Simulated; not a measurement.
### Question
Te (trigonal Se type, space group No. 152) is relaxed with r²SCAN (plane waves, PAW). What lattice parameters of the conventional cell result?

### Answer
a = 4.625 Å, c = 5.903 Å.

### Question
Give the free coordinates with the occupied sites.

### Answer
In one choice of origin and axes:

| atom | site | symmetry | x | y | z |
|---|---|---|---|---|---|
| Te | 3a | .2. | 0.7467 | 0.7467 | 0.0000 |

### Question
Is it a metal or does it have a gap at this level?

### Answer
A gap of 0.55 eV, indirect.

Measured, for comparison: gap (eV) 0.33 [compiled measured gap; temperature not stated; as given in Manish Kothakonda, Aaron D. Kaplan, Eric B. Isaacs et al., ACS Materials Au (2022), arXiv:2208.02841] against 0.55 (no spin–orbit coupling). The calculation is for a static lattice.

Space group P3_121 (trigonal Se type). Symmetry was held in the r²SCAN relaxation. A crystal of weakly bound chains computed without a dispersion correction: the cell and the soft elastic constants depend strongly on that. Spin–orbit coupling is left out wherever it is not named.

Potentials: the later of the program's two PAW sets.
